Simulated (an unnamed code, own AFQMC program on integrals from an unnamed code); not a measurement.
# H₂O− (doublet): AFQMC on the coupled-cluster ladder at angle H2–O1–H3 = 157.9°, aug-cc-pVDZ, part 2 of 2

unnamed code, Gaussian basis, and an in-house AFQMC program on its integrals; all values are calculated; aug-cc-pVDZ, frozen cores. The steps go on from the part before.

**9. CCSDT(Q) on UHF**

in.yaml

```yaml
crystal:
  periodic: [false, false, false]
  atoms:
    - {symbol: O, position_ang: [0.000000, -0.020960, 0.000000]}
    - {symbol: H, position_ang: [0.000000, 0.166351, 0.959162]}
    - {symbol: H, position_ang: [0.000000, 0.166351, -0.959162]}
basis:
  gaussian: {orbitals: aug-cc-pVDZ}
total_charge: -1
magnetization: {spin_polarized: true, initial_magnetization: 1}
correlation: {method: ccsdt_q, electrons: outside_noble_gas}
```

On the command line:

```
$ dft run in.yaml --threads 1 --pin off --events-out ev --progress --plain --max-ram 1382MiB
```

The log of the run, shortened:

```text
Functional definition: HF
  name "HF"
  cite "Fock, Z. Phys. 61, 126 (1930) doi:10.1007/BF01340294"
  parent pbe
[...]
634 factors; integrals over basis functions are off by at most 1.5e-7 eV
[...]
a density is far from that of the atoms, so the factors are made again for it
650 factors; integrals over basis functions are off by at most 1.2e-7 eV
[...]
mean field -2066.94593093 eV, -75.9588619353 hartree, gradient 9.9e-7 eV, S^2 0.750511; 7 other end points of the search recorded, 0 dependent functions left out
determinant -2066.94593093 eV, -75.9588619353 hartree, with singles and doubles -2073.37789766 eV, -76.1952323529 hartree
determinant -2066.46260524 eV, -75.9411000439 hartree, with singles and doubles -2072.76779996 eV, -76.1728116759 hartree
1 core orbitals not correlated: weight in the atoms' cores, before any rotation towards them, 1.000 or more for the frozen orbitals, at most 0.000 for the correlated occupied ones
reference -2066.94593093 eV, -75.9588619353 hartree; 5, 4 occupied and 35, 36 virtual orbitals, 650 factors
second order -6.25640493 eV of doubles, -0.00000000 eV of singles
cycle   1  -6.25376936 eV  change    2.6e-3 eV  update   7.7e-2
[...]
cycle  15  -6.62634343 eV  change   -3.8e-7 eV  update   9.1e-7
perturbative correction -0.01486651 eV, -0.0005463340 hartree
Total energy: -2073.58714086 eV, -76.2029218989 hartree
```

Run time: 45 s. Hardware: 1 thread of Arm Neoverse N1, shared host; peak memory 0.38 GiB.

From the report: ⟨S²⟩ of the determinant 0.751 (pure doublet: 0.75); correlation -6.6412 eV; T1 0.023; largest double amplitude 0.03.

**10. Phaseless AFQMC, CISD trial on UHF**

It reads the integrals that the CCSD(T) run on this determinant wrote.

On the command line:

```
$ afqmc ham --method phaseless --trial cisd --walkers 60 --populations 1 --least-time 40 --time-step 0.005 --steps-per-block 50 --equilibration-blocks 28 --max-blocks 300 --target-error 0.00036 --factor-cut 1e-05 --start spin_pure --seed 1983 --release-times 0.24,0.51,0.99,1.62,2.4 --release-step 0.03 --release-every 4 --taylor-order 6
```

The log of the run:

```text
orbitals 40  electrons 5 4  factors 294 of 385
reference energy -75.95886180 Eh
CCSD correlation -0.23668814 Eh in 10 cycles, weight of the determinant in the CISD state 0.9244
energy of the start -76.195547 Eh
 block  time / (1/Eh)  mean weight  energy / Eh
     1     0.250  1.0006  -76.194875
     2     0.500  1.0038  -76.196818
     3     0.750  1.0005  -76.195376
     4     1.000  1.0001  -76.199368
     5     1.250  1.0005  -76.203140
     6     1.500  0.9990  -76.200660
     7     1.750  1.0030  -76.202043
     8     2.000  0.9989  -76.205775
     9     2.250  0.9997  -76.197862
    10     2.500  0.9977  -76.201830
    17     4.250  0.9985  -76.207158
    25     6.250  1.0017  -76.210472
    33     8.250  0.9982  -76.200271
    41    10.250  0.9994  -76.201384
    49    12.250  0.9978  -76.203046
    57    14.250  0.9990  -76.201289
    65    16.250  1.0003  -76.208150
    73    18.250  0.9997  -76.205904
    81    20.250  1.0003  -76.202582
    89    22.250  1.0008  -76.203024
    97    24.250  1.0027  -76.197423
   105    26.250  1.0004  -76.208461
   113    28.250  0.9998  -76.201057
   121    30.250  1.0015  -76.207386
   129    32.250  0.9995  -76.203912
   137    34.250  0.9985  -76.200422
   145    36.250  0.9986  -76.200453
   153    38.250  1.0014  -76.200176
   161    40.250  1.0004  -76.207562
   169    42.250  1.0018  -76.206408
   177    44.250  1.0027  -76.216868
   185    46.250  0.9982  -76.206482
   193    48.250  1.0005  -76.196219
   201    50.250  1.0001  -76.198922
   209    52.250  0.9991  -76.206635
   217    54.250  1.0021  -76.201692
   225    56.250  1.0013  -76.208358
   233    58.250  0.9991  -76.204053
   241    60.250  1.0008  -76.196913
   249    62.250  0.9976  -76.197793
   257    64.250  1.0022  -76.207037
   265    66.250  1.0003  -76.201690
   273    68.250  0.9977  -76.198208
   281    70.250  1.0011  -76.206431
   289    72.250  1.0065  -76.204881
   297    74.250  0.9982  -76.199288
   305    76.250  0.9988  -76.200542
   313    78.250  1.0021  -76.199249
   321    80.250  0.9983  -76.204650
blocks merged  error / Eh  count
     1  0.000304  300
     2  0.000353  150
     4  0.000421  75
     8  0.000455  37
    16  0.000505  18
    32  0.000476  9
released: time / (1/Eh)  energy / Eh  error  mean overlap
  0.24  -76.203407  0.000589  0.9959
  0.51  -76.203184  0.000486  1.0019
  0.99  -76.202732  0.000490  1.0161
  1.62  -76.203156  0.000470  1.0080
  2.40  -76.203483  0.000849  0.9912
energy -76.203307 +/- 0.000505 Eh
```

Energy -2073.5976 ± 0.0137 eV. Caveats: constraint bias not in the error.

**11. Phaseless AFQMC, single-determinant trial on UHF**

It reads the integrals that the CCSD(T) run on this determinant wrote.

On the command line:

```
$ afqmc ham --method phaseless --trial hf --walkers 120 --populations 1 --least-time 40 --time-step 0.005 --steps-per-block 20 --equilibration-blocks 112 --max-blocks 600 --target-error 0.00108 --factor-cut 1e-05 --start spin_pure --seed 7833 --taylor-order 6
```

The log of the run:

```text
orbitals 40  electrons 5 4  factors 294 of 385
reference energy -75.95886180 Eh
CCSD correlation -0.23668814 Eh in 10 cycles, weight of the determinant in the CISD state 0.9244
energy of the start -75.958868 Eh
 block  time / (1/Eh)  mean weight  energy / Eh
     1     0.100  1.0030  -76.032807
     2     0.200  1.0021  -76.092445
     3     0.300  1.0011  -76.145419
     4     0.400  1.0048  -76.167747
     5     0.500  0.9995  -76.174837
     6     0.600  1.0028  -76.219872
     7     0.700  0.9995  -76.216864
     8     0.800  1.0004  -76.209810
     9     0.900  0.9984  -76.210842
    10     1.000  1.0004  -76.210223
    18     1.800  1.0003  -76.229663
    35     3.500  0.9984  -76.156973
    52     5.200  1.0008  -76.245838
    69     6.900  1.0020  -76.229987
    86     8.600  0.9987  -76.206639
   103    10.300  1.0001  -76.217752
   120    12.000  1.0007  -76.215820
   137    13.700  1.0012  -76.201072
   154    15.400  0.9995  -76.176622
   171    17.100  1.0014  -76.225966
   188    18.800  0.9999  -76.202607
   205    20.500  0.9998  -76.180638
   222    22.200  1.0006  -76.232252
   239    23.900  1.0015  -76.244173
   256    25.600  0.9993  -76.207237
   273    27.300  1.0010  -76.220472
   290    29.000  1.0044  -76.215560
   307    30.700  0.9993  -76.212050
   324    32.400  1.0000  -76.253183
   341    34.100  0.9981  -76.205535
   358    35.800  0.9996  -76.188664
   375    37.500  0.9986  -76.197242
   392    39.200  0.9993  -76.205310
   409    40.900  1.0016  -76.214049
   426    42.600  0.9996  -76.203433
   443    44.300  1.0016  -76.200010
   460    46.000  0.9988  -76.186278
   477    47.700  0.9991  -76.208995
   494    49.400  1.0021  -76.216755
   511    51.100  1.0000  -76.167638
   528    52.800  0.9989  -76.220274
   545    54.500  1.0014  -76.221024
   562    56.200  1.0004  -76.247029
   579    57.900  1.0007  -76.233359
   596    59.600  1.0016  -76.193224
   613    61.300  1.0012  -76.229346
   630    63.000  1.0025  -76.211488
   647    64.700  1.0007  -76.198684
   664    66.400  0.9991  -76.220909
   681    68.100  0.9978  -76.235051
   698    69.800  1.0009  -76.299606
blocks merged  error / Eh  count
     1  0.000964  600
     2  0.001246  300
     4  0.001544  150
     8  0.001809  75
    16  0.002144  37
    32  0.002222  18
    64  0.002724  9
energy -76.203927 +/- 0.002222 Eh
```

Hardware: 1 thread of Arm Neoverse N1, shared host.

Energy -2073.6145 ± 0.0605 eV. Caveats: constraint bias not in the error; error above the target.

**12. Free-projection AFQMC, CISD trial on UHF**

It reads the integrals that the CCSD(T) run on this determinant wrote.

On the command line:

```
$ afqmc ham --method free --trial cisd --walkers 60 --time-step 0.03 --max-blocks 80 --target-error 0.00036 --factor-cut 1e-05 --seed 9829 --times 0,0.3,0.6,1.2,1.8,2.4,3.6,4.8,6 --taylor-order 8
```

The log of the run:

```text
orbitals 40  electrons 5 4  factors 294 of 385
reference energy -75.95886180 Eh
CCSD correlation -0.23668814 Eh in 10 cycles, weight of the determinant in the CISD state 0.9244
repeat  energy at the last time / Eh  error
    10  -76.200931  0.001491
    20  -76.200552  0.001170
    30  -76.201955  0.001164
    40  -76.201628  0.001062
    50  -76.201275  0.000933
    60  -76.201634  0.000869
    70  -76.201729  0.000820
    80  -76.201675  0.000773
time / (1/Eh)  energy / Eh  error  mean overlap
  0.00  -76.195563  0.000224  1.0816
  0.30  -76.201001  0.000289  1.0824
  0.60  -76.201900  0.000279  1.0881
  1.20  -76.202099  0.000274  1.1150
  1.80  -76.202522  0.000335  1.1110
  2.40  -76.202966  0.000418  1.1231
  3.60  -76.202962  0.000530  1.1241
  4.80  -76.203429  0.000960  1.0862
  6.00  -76.201675  0.000773  1.1175
energy -76.201675 +/- 0.000773 Eh
```

Hardware: 1 thread of Arm Neoverse N1, shared host.

Energy -2073.5532 ± 0.0210 eV. Caveats: remainder of the start not in the error; error above the target.

**13. All levels side by side**

On the UHF determinant, counted from CCSDT(Q) (a yardstick, not exact):

```
                                                             level  energy (eV)  from CCSDT(Q) (kcal/mol)  statistical error (kcal/mol)
                                                                HF   -2066.9459                   +153.15                                       
                                                               MP2   -2073.2023                     +8.87                                       
                                                              CCSD   -2073.3865                     +4.63                                       
                                                           CCSD(T)   -2073.5636                     +0.54                                       
                                                          CCSDT(Q)   -2073.5871                      0.00                                       
               Phaseless AFQMC, CISD trial, step 0.005, 60 walkers   -2073.5976                     -0.24                          0.32
Phaseless AFQMC, single-determinant trial, step 0.005, 120 walkers   -2073.6145                     -0.63                          1.39
          Free-projection AFQMC, CISD trial, step 0.03, 60 walkers   -2073.5532                     +0.78                          0.49
```

The functionals' totals stand on their own zeros and serve differences with other points: PBE -2076.265 eV; r2SCAN -2077.258 eV; PBE0 -2076.151 eV; B3LYP -2078.545 eV; wB97M-V -2077.369 eV; B2PLYP -2076.577 eV.

**14. Outcome**

This closing draws on all 2 parts.

| quantity | value |
| --- | --- |
| CCSD(T) on UHF from CCSDT(Q) | +0.54 kcal/mol |
| Phaseless AFQMC, CISD trial on UHF from CCSDT(Q) | -0.24 ± 0.32 kcal/mol |
| Phaseless AFQMC, single-determinant trial on UHF from CCSDT(Q) | -0.63 ± 1.39 kcal/mol |
| Free-projection AFQMC, CISD trial on UHF from CCSDT(Q) | +0.78 ± 0.49 kcal/mol |

What this shows: On UHF the phaseless walk with the CISD trial lies -0.24 kcal/mol from CCSDT(Q), within three error bars. Free projection has no constraint; at the last time it gives +0.78 ± 0.49 kcal/mol, and from a start that isn't spin pure other spins can mix in. Error bars are statistical and leave out the constraint, the time step and what remains of the start.

The anion's highest level is positive in at least one run, so there the basis alone may hold the extra electron.
